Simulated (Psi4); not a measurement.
# C3H3N (acrylonitrile), step by step

Wanted: a geometry optimisation (B97-3c/def2-mTZVP), then the harmonic vibrations, then the energy (MP2-F12/cc-pVDZ-F12) of C3H3N (acrylonitrile). 

The results are computed with Psi4 1.11.

**The experiment to reproduce.**

From NIST CCCBDB, for the gas: dipole moment 3.87 D.

How close the calculation comes is told below.

**1. Starting point**

C3H3N: 7 atoms, total charge 0, spin state singlet. SMILES: `C=CC#N`. Geometry: relaxed at PBE0-D4/def2-TZVP. The run starts from this shape.

Bond lengths: C1–C2 1.329 Å, C2–C3 1.423 Å, C3–N4 1.152 Å, C1–H5 1.083 Å, C1–H6 1.083 Å, C2–H7 1.085 Å. Angles: C1–C2–C3 122.7°, C2–C3–N4 178.9°, C1–C2–H7 121.5°, C3–C2–H7 115.8°, C2–C1–H5 121.6°, C2–C1–H6 120.6°, H5–C1–H6 117.9°.

**2. A structure relaxation at B97-3c/def2-mTZVP (density fitting) (run 1)**

File c3h3n.inp:

```
memory 1600 mb

molecule system {
  0 1
  C     -0.540840     0.829550    -0.350560
  C      0.371580     0.105220     0.289410
  C      0.413320    -1.315880     0.218830
  N      0.465120    -2.465750     0.175380
  H     -1.304630     0.366690    -0.963300
  H     -0.540500     1.909410    -0.272510
  H      1.135950     0.570750     0.902750
  units angstrom
  symmetry c1
}

set {
  geom_maxiter 60
}

energy_value, wavefunction = optimize("b97-3c", return_wfn=True)
```

Started as:

```bash
psi4 c3h3n.inp c3h3n.out -n 1
```

c3h3n.out:

```text
[...]
  Running in c1 symmetry.
[...]
  Nuclear repulsion =   90.529370654291583
[...]
  Multiplicity = 1
[...]
  Nalpha       = 14
  Nbeta        = 14
[...]
    Number of basis functions: 85
[...]
   @DF-RKS iter   1:  -170.36432006443042   -3.28259e-01   1.01769e-02 ADIIS/DIIS
[...]
   @DF-RKS iter   7:  -170.74175861355465   -3.29692e-12   7.50958e-09 DIIS
[...]
  @DF-RKS Final Energy:  -170.74175861355465
   => Energetics <=
    Nuclear Repulsion Energy =             90.4272135472763097
    One-Electron Energy =                -407.9868127067413184
    Two-Electron Energy =                 170.9024197613770752
    DFT Exchange-Correlation Energy =     -24.0511804909828371
    Empirical Dispersion Energy =          -0.0333987244838880
    VV10 Nonlocal Energy =                  0.0000000000000000
    Total Energy =                       -170.7417586135546514
[...]
  -Total Gradient:
     Atom            X                  Y                   Z
    ------   -----------------  -----------------  -----------------
       1       -0.000005444108    -0.000016863936    -0.000005411809
       2        0.000007565568     0.000060066978     0.000012677667
       3        0.000003590372     0.000049999586     0.000005379280
       4       -0.000009739372    -0.000073892378    -0.000012693294
       5        0.000004082670    -0.000007245397     0.000002343326
       6       -0.000006293494     0.000003281189    -0.000004926275
       7        0.000004532464    -0.000022062675     0.000000849740
[...]
```

The script printed:

```text
Optimizer: Optimization complete!
```

Wall time 25 s (1 thread of AMD EPYC 7B13 (Zen 3), shared host); peak memory 0.59 GiB.

Steps, from the record of the run:

```csv
step,energy from the first frame kept (eV),largest force (eV/Å)
0,0.0000,1.1971
1,-0.0060,0.1762
2,-0.0062,0.0227
3,-0.0062,0.0039
```

After the run. Bond lengths: C1–C2 1.333 Å, C2–C3 1.415 Å, C3–N4 1.160 Å, C1–H5 1.080 Å, C1–H6 1.079 Å, C2–H7 1.083 Å. Angles: C1–C2–C3 123.3°, C2–C3–N4 178.9°, C1–C2–H7 121.0°, C3–C2–H7 115.8°, C2–C1–H5 121.8°, C2–C1–H6 120.7°, H5–C1–H6 117.5°.

**3. Vibrational wavenumbers at B97-3c/def2-mTZVP (density fitting) (run 2)**

File c3h3n.in:

```
memory 1600 MB

molecule m {
  0 1
  C     -0.544024     0.833095    -0.352713
  C      0.368017     0.101102     0.286458
  C      0.414843    -1.311671     0.220281
  N      0.470454    -2.469819     0.179094
  H     -1.309352     0.381291    -0.965787
  H     -0.540893     1.909609    -0.272870
  H      1.129155     0.569185     0.897504
}

set {
  t                          298.15
  rotational_symmetry_number 1
}

E, wfn = frequencies("b97-3c", return_wfn=True)
```

Started as:

```bash
psi4 -i c3h3n.in -o c3h3n.out -n 1
```

c3h3n.out:

```text
[...]
  Running in c1 symmetry.
[...]
  Nuclear repulsion =   90.427213589642918
[...]
  Multiplicity = 1
[...]
  Nalpha       = 14
  Nbeta        = 14
[...]
    Number of basis functions: 85
[...]
   @DF-RKS iter   1:  -170.36959882081021   -3.37732e-01   1.00914e-02 ADIIS/DIIS
[...]
   @DF-RKS iter  12:  -170.74175757756345   -5.76961e-12   7.94534e-09 DIIS
[...]
  @DF-RKS Final Energy:  -170.74175757756345
   => Energetics <=
    Nuclear Repulsion Energy =             90.4316258978930279
    One-Electron Energy =                -407.9952719711579903
    Two-Electron Energy =                 170.9068252618963584
    DFT Exchange-Correlation Energy =     -24.0515283230244492
    Empirical Dispersion Energy =          -0.0334084431703619
    VV10 Nonlocal Energy =                  0.0000000000000000
    Total Energy =                       -170.7417575775634475
[...]
  -Total Gradient:
     Atom            X                  Y                   Z
    ------   -----------------  -----------------  -----------------
       1        0.000000648530    -0.000086708962    -0.000149552735
       2        0.000408502164     0.000349958401     0.000478796911
       3       -0.000028677810     0.000064111232     0.000025998309
       4       -0.000000891380    -0.000078192247    -0.000018706116
       5        0.000028004670    -0.000065240199    -0.000012850440
       6        0.000030128374     0.000086019517     0.000136443805
       7       -0.000439378520    -0.000276727645    -0.000461908643
[...]
  ==> Harmonic Vibrational Analysis <==
[...]
  Freq [cm^-1]                 233.7634            346.3822            579.8523
[...]
  Freq [cm^-1]                 703.1868            882.5392            959.0536
[...]
  Freq [cm^-1]                 991.2891           1106.9202           1314.5832
[...]
```

The script printed:

```text
Warning: used thermodynamics relations inappropriate for low-frequency modes: ['233.7634' '346.3822' '579.8523']
```

Wall time 3.8 min (1 thread of AMD EPYC 7B13 (Zen 3), shared host); peak memory 0.58 GiB.

**4. The energy at MP2-F12/cc-pVDZ-F12 (density fitting, density fitting for correlation) (run 3)**

File calc.in:

```
memory 1600 MB

molecule mol {
  0 1
  C     -0.544024     0.833095    -0.352713
  C      0.368017     0.101102     0.286458
  C      0.414843    -1.311671     0.220281
  N      0.470454    -2.469819     0.179094
  H     -1.309352     0.381291    -0.965787
  H     -0.540893     1.909609    -0.272870
  H      1.129155     0.569185     0.897504
}

set globals {
  basis cc-pVDZ-F12
  freeze_core true
}

e_tot = energy("mp2-f12")
```

Started as:

```bash
psi4 -n 1 calc.in calc.out
```

calc.out:

```text
[...]
  Running in c1 symmetry.
[...]
  Nuclear repulsion =   90.427213589642918
[...]
  Multiplicity = 1
[...]
  Nalpha       = 14
  Nbeta        = 14
[...]
    Number of basis functions: 147
[...]
   @DF-RHF iter   1:  -169.72303252056972   -1.09341e+00   2.87329e-03 DIIS/ADIIS
[...]
   @DF-RHF iter  12:  -169.81927936870906   -9.20011e-11   9.71847e-09 DIIS
[...]
    Orbital Energies [Eh]
    ---------------------
    Doubly Occupied:
       1A    -15.580056     2A    -11.293101     3A    -11.284511
       4A    -11.283954     5A     -1.226506     6A     -1.104610
       7A     -0.893101     8A     -0.732188     9A     -0.665738
      10A     -0.588594    11A     -0.557243    12A     -0.521497
      13A     -0.470167    14A     -0.397779
[...]
  @DF-RHF Final Energy:  -169.81927936870906
   => Energetics <=
    Nuclear Repulsion Energy =             90.4272135896429177
    One-Electron Energy =                -407.2948939333546150
    Two-Electron Energy =                 147.0484009750026360
    Total Energy =                       -169.8192793687090614
[...]
 Multipole Moments:
 ------------------------------------------------------------------------------------
     Multipole            Electronic (a.u.)      Nuclear  (a.u.)        Total (a.u.)
 ------------------------------------------------------------------------------------
 L = 1.  Multiply by 2.5417464519 to convert [e a0] to [Debye]
 Dipole X            :          0.9005505           -1.1397540           -0.2392035
 Dipole Y            :         -2.8886704            4.6081098            1.7194394
 Dipole Z            :          0.4752322           -0.5329272           -0.0576950
 Magnitude           :                                                    1.7369568
[...]
```

It took 1.7 min on 1 thread of AMD EPYC 7B13 (Zen 3), shared host; peak memory 5.6 GiB.

**5. Outcome**

| quantity | value |
| --- | --- |
| run 1, B97-3c/def2-mTZVP: total energy at the end | -170.74176 Eh |
| run 1, B97-3c/def2-mTZVP: dipole moment | 3.94 D |
| run 1, B97-3c/def2-mTZVP: HOMO energy | -7.23 eV |
| run 1, B97-3c/def2-mTZVP: LUMO energy | -2.59 eV |
| run 1, B97-3c/def2-mTZVP: HOMO–LUMO gap | 4.65 eV |
| run 2, B97-3c/def2-mTZVP: lowest harmonic wavenumber | 234 cm⁻¹ |
| run 2, B97-3c/def2-mTZVP: highest harmonic wavenumber | 3214 cm⁻¹ |
| run 2, B97-3c/def2-mTZVP: zero-point energy | 131.3 kJ/mol |
| run 2, B97-3c/def2-mTZVP: ideal-gas entropy at 298.15 K (symmetry number 1 as used) | 65.2 cal/(mol K) |
| run 3, MP2-F12/cc-pVDZ-F12: total energy | -170.55689 Eh |
| run 3, MP2-F12/cc-pVDZ-F12: HOMO energy (Hartree–Fock orbitals) | -10.82 eV |
| run 3, MP2-F12/cc-pVDZ-F12: LUMO energy (Hartree–Fock orbitals) | 1.19 eV |
| run 3, MP2-F12/cc-pVDZ-F12: HOMO–LUMO gap (Hartree–Fock orbitals) | 12.01 eV |
| run 3, MP2-F12/cc-pVDZ-F12: correlation energy (4 core orbitals frozen) | -727.4 mEh |

What this shows: The optimisation (run 1, B97-3c/def2-mTZVP) took 4 steps and changed the energy by -0.006 eV. At B97-3c/def2-mTZVP: Experiment gives 3.87 D for the dipole moment (NIST CCCBDB), so the computed value is 0.07 D (1.7 %) too high. All 15 modes (run 2, B97-3c/def2-mTZVP) are real, so the shape is a minimum at this level.
